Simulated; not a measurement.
In the unnamed program at the PBE level (PAW), Fe in the bcc (W type) structure (Im-3m) relaxes to a = 2.832 Å.

Electronic character: metallic (no gap). The magnetic state found is ferromagnetic. The net moment is 2.17 μB per atom.

An equation-of-state fit gives a bulk modulus of 192 GPa. The relaxed-ion elastic constants in GPa are C11 = 278, C12 = 150, C44 = 111. The elastic constants imply a Debye temperature near 489 K.

Measured, for comparison: a (Å) 2.853 [static lattice; 0 K; as given in Daniel Mejia-Rodriguez, S. B. Trickey, Physical review. B. (2018), arXiv:1807.09216] against 2.832; B₀ (GPa) 174 [static lattice; 0 K; as given in H. Levämäki, M. P. J. Punkkinen, K. Kokko et al., Physical Review B (2014), arXiv:1402.3671] against 192; C11 (GPa) 243 [0 K or low temperature; 4 K; as given in Xianwei Sha, R. E. Cohen, Physical Review B (2006), arXiv:cond-mat/0612308] against 278. The calculation is for a static lattice.

The PBE relaxation kept the symmetry of its start. Spin order of the final state: ferromagnetic, chosen from 3 collinear starts compared on coarse meshes (ties went to the first, and starts can fall back to one state), not a proven ground state. Textbook magnetic order: ferromagnetic. As this level gives no gap, shear constants depend on the k-mesh and smearing (Fermi–Dirac, 0.1 eV here).

Potentials: the later of the program's two PAW sets.
